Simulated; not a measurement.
# NO+ (triplet): one geometry, many settings at distance N1–O2 = 2.378 Å

What do other methods and options give for NO+ (triplet) at this geometry, and how long do they take?

Computed with an electronic-structure code, Gaussian basis. Level: the settings change from run to run.

32 further runs of the same task are left out: 3 for a known fault of the program, 27 that didn't finish, 2 set aside as unsound or not needed. Runs told in other sessions of the task aren't counted.

### 1 The system

The geometry derives from a PBE0/def2-TZVP stationary point (not a proven minimum). One bond is set to the value named and the two fragments are kept rigid.

2 atoms, charge 1, spin multiplicity 3.

Atoms are counted from 1 here; the program's logs count them from 0.

No contacts short enough for the rule that draws bonds.

### 2 MP2 on UHF/6-31G

Contents of in.yaml:

```yaml
crystal:
  periodic: [false, false, false]
  atoms:
    - {symbol: N, position_ang: [0.000000, 0.000000, 0.000000]}
    - {symbol: O, position_ang: [0.000000, 0.000000, 2.378000]}
basis:
  gaussian: {orbitals: 6-31G}
total_charge: 1
magnetization: {spin_polarized: true, initial_magnetization: 2}
correlation: {method: mp2, electrons: valence}
```

On the command line:

```console
$ dft run in.yaml --threads 1 --pin off --events-out ev --progress --plain --max-ram 2393MiB
```

The log of the run:

```text
Functional definition: HF
  name "HF"
  cite "Fock, Z. Phys. 61, 126 (1930) doi:10.1007/BF01340294"
  parent pbe
  exchange = exact_x
  correlation = 0
207 factors; integrals over basis functions are off by at most 2.6e-4 eV
mean field evaluation 1: about -3478.1498 eV, gradient 4.3e1 eV
mean field evaluation 2: about -3478.1635 eV, gradient 4.3e1 eV
mean field evaluation 4: about -3491.3598 eV, gradient 1.9e1 eV
mean field evaluation 8: about -3498.1121 eV, gradient 5.0e0 eV
mean field evaluation 16: about -3499.5502 eV, gradient 3.4e-3 eV
mean field evaluation 32: about -3499.5544 eV, gradient 1.1e-1 eV
mean field evaluation 64: about -3499.5935 eV, gradient 6.0e-4 eV
mean field evaluation 96: about -3498.8161 eV, gradient 1.8e0 eV
mean field evaluation 128: about -3499.5502 eV, gradient 3.3e-5 eV
mean field evaluation 160: about -3499.8191 eV, gradient 1.1e0 eV
mean field evaluation 192: about -3499.5935 eV, gradient 3.1e-2 eV
mean field evaluation 224: about -3501.1183 eV, gradient 1.1e0 eV
mean field evaluation 256: about -3501.0521 eV, gradient 1.0e0 eV
mean field evaluation 288: about -3500.5634 eV, gradient 5.2e-1 eV
mean field evaluation 320: about -3499.5676 eV, gradient 1.2e0 eV
mean field evaluation 352: about -3500.0094 eV, gradient 2.4e-3 eV
mean field evaluation 384: about -3499.5935 eV, gradient 2.9e-2 eV
mean field -3501.20258347 eV, -128.6668217421 hartree, gradient 1.6e-6 eV, S^2 3.840067; 24 other end points of the search recorded, 0 dependent functions left out
2 core orbitals not correlated: weight in the atoms' cores, before any rotation towards them, 1.000 or more for the frozen orbitals, at most 0.000 for the correlated occupied ones
reference -3501.20258347 eV, -128.6668217421 hartree; 6, 4 occupied and 10, 12 virtual orbitals, 207 factors
second order -1.77420503 eV of doubles, -0.00000000 eV of singles
Total energy: -3502.97678850 eV, -128.7320225744 hartree
```

Run time: 0.7 s. Hardware: 1 thread of AMD EPYC 7B13, shared host.

From the report: ⟨S²⟩ of the determinant 3.840 (pure triplet: 2.00). The determinant of MP2 (⟨S²⟩ 3.84) is far from a pure spin state, so its energy mixes those of several spin states; that is harmless only where they are near-degenerate.

### 3 NEVPT2(6,6)/6-31G

Contents of in.yaml:

```yaml
crystal:
  periodic: [false, false, false]
  atoms:
    - {symbol: N, position_ang: [0.000000, 0.000000, 0.000000]}
    - {symbol: O, position_ang: [0.000000, 0.000000, 2.378000]}
basis:
  gaussian: {orbitals: 6-31G}
total_charge: 1
magnetization: {spin_polarized: false, initial_magnetization: 2}
correlation: {method: sc_nevpt2, electrons: outside_noble_gas, active_space: {window: {electrons: 6, orbitals: 6}}}
output: {forces: true}
```

Same command.

The log of the run (excerpt; [...] marks lines left out):

```text
Functional definition: HF
  name "HF"
  cite "Fock, Z. Phys. 61, 126 (1930) doi:10.1007/BF01340294"
  parent pbe
[...]
207 factors; integrals over basis functions are off by at most 2.6e-4 eV
[...]
mean field -3498.17780467 eV, -128.5556631717 hartree, gradient 1.2e-6 eV, S^2 2.000000; 21 other end points of the search recorded, 0 dependent functions left out
reference -3498.17780467 eV, -128.5556631717 hartree; 8, 6 occupied and 10, 12 virtual orbitals, 207 factors
state -3503.03216272 eV, -128.7340575395 hartree
state -3503.03216272 eV, -128.7340575395 hartree; corrected -3504.72639273 eV, -128.7963193439 hartree
[...]
Total energy: -3504.72639273 eV, -128.7963193439 hartree
Atom 0 at     0.000000     0.000000     0.000000 Å, force     0.000000    -0.000000     1.720147 eV/Å
Atom 1 at     0.000000     0.000000     2.378000 Å, force     0.000000    -0.000000    -1.720147 eV/Å
Dipole moment:    -0.000000    -0.000000     0.342252 e Å
```

Wall time 0.87 s (1 thread of AMD EPYC 7B13, shared host).

From the report: 112 determinants; active occupations 1.44, 1.07, 1.07, 0.93, 0.93, 0.56.

### 4 CCSDT(Q) on ROHF/STO-3G

Contents of in.yaml:

```yaml
crystal:
  periodic: [false, false, false]
  atoms:
    - {symbol: N, position_ang: [0.000000, 0.000000, 0.000000]}
    - {symbol: O, position_ang: [0.000000, 0.000000, 2.378000]}
basis:
  gaussian: {orbitals: STO-3G, fitting: {mean_field: def2-universal-jkfit}}
total_charge: 1
magnetization: {spin_polarized: false, initial_magnetization: 2}
hamiltonian: {pseudopotentials: {relativity: scalar}}
correlation: {method: ccsdt_q, electrons: all}
```

Same command.

The log of the run (excerpt; [...] marks lines left out):

```text
Functional definition: HF
  name "HF"
  cite "Fock, Z. Phys. 61, 126 (1930) doi:10.1007/BF01340294"
  parent pbe
[...]
154 factors; integrals over basis functions are off by at most 5.1e-3 eV
[...]
mean field -3456.77968641 eV, -127.0343103862 hartree, gradient 3.8e-6 eV, S^2 2.000000; 27 other end points of the search recorded, 0 dependent functions left out
[...]
determinant -3456.77968641 eV, -127.0343103862 hartree, with singles and doubles -3459.01690951 eV, -127.1165268187 hartree
determinant -3456.26433486 eV, -127.0153715661 hartree, with singles and doubles -3458.42571084 eV, -127.0948006681 hartree
determinant -3455.79082696 eV, -126.9979704716 hartree, with singles and doubles -3457.10648479 eV, -127.0463200052 hartree
determinant -3455.73214171 eV, -126.9958138285 hartree, with singles and doubles -3457.21084717 eV, -127.0501552520 hartree
determinant -3455.46117077 eV, -126.9858558299 hartree, with singles and doubles -3456.50098502 eV, -127.0240682989 hartree
[...]
determinant -3455.20680760 eV, -126.9765081560 hartree, with singles and doubles -3458.26660612 eV, -127.0889536775 hartree
determinant -3455.19537753 eV, -126.9760881086 hartree, with singles and doubles -3458.24964628 eV, -127.0883304149 hartree
determinant -3454.60094880 eV, -126.9542432558 hartree, with singles and doubles -3455.84493380 eV, -126.9999588612 hartree
unrestricted determinant -3460.30246839 eV, -127.1637702362 hartree, S^2 3.7579
reference -3456.77968641 eV, -127.0343103862 hartree; 8, 6 occupied and 2, 4 virtual orbitals, 154 factors
second order -1.10844941 eV of doubles, -0.03518893 eV of singles
cycle   1  -1.27231855 eV  change   -1.2e-1 eV  update   1.9e-1
[...]
cycle 228  -2.80502742 eV  change   -1.2e-7 eV  update   9.7e-7
perturbative correction -0.03995250 eV, -0.0014682273 hartree
WARN: these amplitudes may be one of several solutions (largest doubles amplitude 0.89, level shift 0.00 eV)
WARN: in the space of 8 natural orbitals, full CI finds another state of this spin 2.907 eV below this run's state, or below the method's energy where it doesn't find this run's state
WARN: the method's energy lies above the unrestricted determinant's, so it is not that of the lowest state
Total energy: -3459.62466634 eV, -127.1388614700 hartree
Relativity: scalar
```

Run time: 6 s. Hardware: 1 thread of AMD EPYC 7B13, shared host.

From the report: correlation -2.8450 eV; T1 0.106; largest double amplitude 0.89. The report flags that the cluster equations may have other roots.

### 5 CCSDT(Q)/B/6-31G

Contents of in.yaml:

```yaml
crystal:
  periodic: [false, false, false]
  atoms:
    - {symbol: N, position_ang: [0.000000, 0.000000, 0.000000]}
    - {symbol: O, position_ang: [0.000000, 0.000000, 2.378000]}
basis:
  gaussian: {orbitals: 6-31G}
total_charge: 1
magnetization: {spin_polarized: true, initial_magnetization: 2}
hamiltonian: {xc: {name: PBE0}}
correlation: {method: ccsdt_q_b, electrons: outside_noble_gas}
scf: {omitted_lower_state_checks: [cluster_reference]}
```

Same command.

The log of the run (excerpt; [...] marks lines left out):

```text
Functional definition: PBE0
  name "PBE0"
  cite "Adamo & Barone, J. Chem. Phys. 110, 6158 (1999) doi:10.1063/1.478522"
  cite "Perdew, Burke & Ernzerhof, Phys. Rev. Lett. 77, 3865 (1996) doi:10.1103/PhysRevLett.77.3865"
  parent pbe
[...]
328 factors; integrals over basis functions are off by at most 3.6e-8 eV
[...]
mean field -3511.14583179 eV, -129.0322293781 hartree, gradient 7.2e-6 eV, S^2 3.369529; 18 other end points of the search recorded, 0 dependent functions left out
2 core orbitals not correlated: weight in the atoms' cores, before any rotation towards them, 1.000 or more for the frozen orbitals, at most 0.000 for the correlated occupied ones
reference -3500.62334127 eV, -128.6455349841 hartree; 6, 4 occupied and 10, 12 virtual orbitals, 328 factors
second order -2.56270836 eV of doubles, -0.19001113 eV of singles
cycle   1  -2.76640931 eV  change   -6.6e-1 eV  update   5.7e-2
[...]
cycle 164  -4.28054413 eV  change    3.5e-7 eV  update   3.8e-8
perturbative correction 0.01017693 eV, 0.0003739954 hartree
WARN: the results are in doubt because among natural orbitals full CI differs from the method by -0.413 eV
Total energy: -3504.89370847 eV, -128.8024680840 hartree
In doubt: among natural orbitals full CI differs from the method by -0.413 eV
Checks for a lower state left out: cluster_reference
```

It took 16 s on 1 thread of AMD EPYC 7B13, shared host.

From the report: ⟨S²⟩ of the determinant 3.370 (pure triplet: 2.00); correlation -4.2704 eV; T1 0.094; largest double amplitude 0.63. The determinant of CCSDT(Q)/B (⟨S²⟩ 3.37) is far from a pure spin state, so its energy mixes those of several spin states; high orders of coupled cluster remove much of that, low ones don't. The orbitals are Kohn-Sham ones, so correlation energy and T1 don't compare with those on Hartree-Fock orbitals. Mind the lines of doubt at the end of the log.

### 6 The runs in one table

Where basis and cores are those of an earlier FCI/6-31G run (-3505.4947 eV), and the records show the same count of frozen orbitals and kind of state, the miss against it is given; a blank cell means that this couldn't be shown. † marks a result that the program doubts.

```
                                     level         correlated  functions  energy (eV)  from FCI (meV)    time
                          MP2 on UHF/6-31G            valence         18   -3502.9768          2518.0   0.7 s
                         NEVPT2(6,6)/6-31G  outside noble gas         18   -3504.7264           768.4  0.87 s
CCSDT(Q) on ROHF/STO-3G (relativity set) †                all         10   -3459.6247                     6 s
     CCSDT(Q)/B/6-31G (on PBE0 orbitals) †  outside noble gas         18   -3504.8937           601.0    16 s
```

### 7 Results

| quantity | value |
| --- | --- |
| runs | 4 |
| quickest | MP2 on UHF/6-31G, 0.7 s |
| slowest | CCSDT(Q)/B/6-31G (on PBE0 orbitals) †, 16 s |

In words: Total energies in different bases, with other cores or another treatment of relativity can't be set against each other. CCSDT(Q)/B/6-31G (on PBE0 orbitals) † took 23 times as long as MP2 on UHF/6-31G; the jobs differ in more than the method. Among the correlated runs with a miss given, it spans +601 to +2518 meV. Cores frozen from Kohn-Sham orbitals shift the total energy.
